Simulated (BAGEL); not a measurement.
# N2 (nitrogen): CASPT2(10,8)/6-31G(d) (density fitting with qzvpp-jkfit, spherical functions)

What is the vertical ionisation energy of N2 (nitrogen) at CASPT2(10,8)/6-31G* (density fitting with qzvpp-jkfit, spherical functions)? 

The results are computed with BAGEL 1.2.2.

2 further runs of the same task are left out: 2 set aside as unsound or not needed. Runs told in other sessions of the task aren't counted.

**Measured values to compare with.**

From NIST CCCBDB, for the gas: vertical ionisation energy 15.58 eV.

The runs below are set against these values where they give the same quantity.

## Step 1: The system as given

N2: 2 atoms, total charge 0, spin state singlet. As SMILES, `N#N`. Geometry: relaxed at PBE0-D4/def2-TZVP.

Bond lengths: N1–N2 1.090 Å.

## Step 2: The energy at CASPT2(10,8)/6-31G(d) (density fitting with qzvpp-jkfit, spherical functions)

caspt2.json

```json
{ "bagel": [

{
  "title": "molecule",
  "basis": "6-31gs.json",
  "df_basis": "qzvpp-jkfit",
  "angstrom": "true",
  "geometry": [
    { "atom": "N", "xyz": [    0.465500,   -0.150300,    0.239800 ] },
    { "atom": "N", "xyz": [   -0.465500,    0.150300,   -0.239800 ] }
  ]
},
{ "title": "hf" },
{ "title": "casscf", "nstate": 1, "nact": 8, "nclosed": 2, "maxiter": 200, "natocc": "true" },
{ "title": "print", "file": "orbitals.molden", "orbitals": "true" },
{ "title": "smith", "method": "caspt2", "ms": "true", "xms": "true", "sssr": "true", "shift": 0.0, "ncore": 2 }

]}
```

The basis set 6-31G* is read from a file made from the Basis Set Exchange's data (not shown).

On the command line:

```
$ BAGEL_NUM_THREADS=1 BAGEL caspt2.json > caspt2.out
```

The log of the run:

```text
* using 1 threads per process

  ===============================================================
  ===============================================================

  *** Geometry ***

  { "atom" : "N", "xyz" : [      0.879668,     -0.284026,      0.453156 ] },
  { "atom" : "N", "xyz" : [     -0.879668,      0.284026,     -0.453156 ] },

  Number of auxiliary basis functions:      154

  Since a DF basis is specified, we compute 2- and 3-index integrals:
    o Being stored without compression. Storage requirement is 0.001 GB

  Number of basis functions:       28
  Number of electrons      :       14

    * METHOD: MOLECULE                             0.02

  *** RHF ***

  === Nuclear Repulsion ===
    23.7983417694

      * DIIS with orbital gradients will be used.

[... 6 lines left out ...]
    * SCF iteration converged.
[... 1 line left out ...]
    * Permanent dipole moment:
[... 22 lines left out ...]
    * Second-order optimization converged. *
[... 11 lines left out ...]
     * ci vector, state   0, <S^2> = -0.0000
[... 6 lines left out ...]
    * METHOD: CASSCF                               0.35

    * METHOD: PRINT                                0.00

  === SMITH program ===

    * freezing 2 orbitals

    * Approximate memory requirement for SMITH calulation per MPI process:
      o Storage requirement for T-amplitude, lambda, and residual is 0.00 GB
      o Storage requirement for MO integrals is 0.00 GB
    * Calculating and saving rdm4f

    * Zeroth order energy : state  0       -7.9379776080

    * CASPT2 iteration is performed using redundant basis

      ---- iteration ----

        0    -0.15360037     0.01078495      0.11
        1    -0.15436490     0.00080790      0.11
        2    -0.15437146     0.00006865      0.11
        3    -0.15437151     0.00000755      0.11
        4    -0.15437151     0.00000069      0.11

      -------------------

    * CASPT2 energy : state  0     -109.2435290258
        reference weight              0.9605239844

    * METHOD: SMITH                                1.49

  ===============================================================
```

Wall time 2 s (1 thread of Arm Neoverse V2, shared host); peak memory 0.2 GiB.

## Step 3: The doublet cation

input.json

```json
{ "bagel" : [

{
  "title" : "molecule",
  "basis" : "6-31gs.json",
  "df_basis" : "qzvpp-jkfit",
  "angstrom" : true,
  "geometry" : [
    { "atom" : "N", "xyz" : [       0.465500,      -0.150300,       0.239800 ] },
    { "atom" : "N", "xyz" : [      -0.465500,       0.150300,      -0.239800 ] }
  ]
},

{
  "title" : "hf",
  "charge" : 2
},

{
  "title" : "casscf",
  "nstate" : 1,
  "nact" : 8,
  "nclosed" : 2,
  "charge" : 1,
  "nspin" : 1,
  "maxiter" : 200,
  "natocc" : true
},

{
  "title" : "print",
  "file" : "orbitals.molden",
  "orbitals" : true
},

{
  "title" : "smith",
  "method" : "caspt2",
  "ms" : true,
  "xms" : true,
  "sssr" : true,
  "shift" : 0.0,
  "ncore" : 2
}

]}
```

The basis set 6-31G* is read from a file made from the Basis Set Exchange's data (not shown).

On the command line:

```
$ BAGEL_NUM_THREADS=1 BAGEL input.json > input.out
```

The log of the run:

```text
* using 1 threads per process

  ===============================================================
  ===============================================================

  *** Geometry ***

  { "atom" : "N", "xyz" : [      0.879668,     -0.284026,      0.453156 ] },
  { "atom" : "N", "xyz" : [     -0.879668,      0.284026,     -0.453156 ] },

  Number of auxiliary basis functions:      154

  Since a DF basis is specified, we compute 2- and 3-index integrals:
    o Being stored without compression. Storage requirement is 0.001 GB

  Number of basis functions:       28
  Number of electrons      :       14

    * METHOD: MOLECULE                             0.02

  *** RHF ***

  === Nuclear Repulsion ===
    23.7983417694

      * DIIS with orbital gradients will be used.

[... 6 lines left out ...]
    * SCF iteration converged.
[... 1 line left out ...]
    * Permanent dipole moment:
[... 22 lines left out ...]
    * Second-order optimization converged. *
[... 52 lines left out ...]
     * ci vector, state   0, <S^2> = 0.7500
[... 14 lines left out ...]
    * METHOD: CASSCF                              11.32

    * METHOD: PRINT                                0.00

  === SMITH program ===

    * freezing 2 orbitals

    * Approximate memory requirement for SMITH calulation per MPI process:
      o Storage requirement for T-amplitude, lambda, and residual is 0.00 GB
      o Storage requirement for MO integrals is 0.00 GB
    * Calculating and saving rdm4f

    * Zeroth order energy : state  0      -10.6395188414

    * CASPT2 iteration is performed using redundant basis

      ---- iteration ----

        0    -0.13029716     0.00782436      0.11
        1    -0.13075639     0.00043299      0.11
        2    -0.13075889     0.00003345      0.11
        3    -0.13075890     0.00000293      0.11
        4    -0.13075890     0.00000024      0.10

      -------------------

    * CASPT2 energy : state  0     -108.6924232201
        reference weight              0.9643932108

    * METHOD: SMITH                                1.46

  ===============================================================
```

It took 13 s on 1 thread of Arm Neoverse V2, shared host; peak memory 0.24 GiB.

## Step 4: Summary of results

At CASPT2(10,8)/6-31G* (density fitting with qzvpp-jkfit, spherical functions), 2 core orbitals frozen:

```
                                          quantity          value
                          singlet N2: total energy  -109.24353 Eh
                      doublet cation: total energy  -108.69242 Eh
vertical ionisation energy (to the doublet cation)      14.996 eV
```

**Reading.** The vertical ionisation energy comes to 15.00 eV (346 kcal/mol). The measured vertical value is 15.58 eV (NIST CCCBDB): this level is 0.58 eV (4 %) too low.
